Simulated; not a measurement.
For rock-salt MgSe, LDA (PAW) gives:

```
Quantity                     Value
------------------  --------------
lattice constant a         5.391 Å
cohesive energy       3.94 eV/atom
formation enthalpy  -1.293 eV/atom
```

**Question.** What does r²SCAN-D4 (PAW) give for the same quantities?

**Answer.** 
- lattice constant a: 5.451 Å (increases by 1.1 %)
- cohesive energy: 3.69 eV/atom (falls by 0.25 eV/atom)
- formation enthalpy: -1.493 eV/atom (moves by -0.200 eV/atom)

For comparison: lattice constant a 5.46 Å (measured, room temperature, no zero-point or thermal correction; as tabulated in Lucero et al. (2012), arXiv:1111.4515); formation enthalpy -1.52 eV/atom (measured, 298 K, not corrected to a static lattice; as tabulated in Zhang et al. (2018), doi:10.1038/s41524-018-0065-z).

Changes are worked out from the printed values.

Unless a cell is named, each level is at its own relaxed cell (LDA 19.59, r²SCAN-D4 20.24 Å³/atom).

Caveats: a distance lies near a switch of the dispersion term, which can move the cell (r²SCAN-D4). The program's density-functional and Hartree–Fock values are scalar-relativistic unless marked +SOC, with PAW data made under PBE.
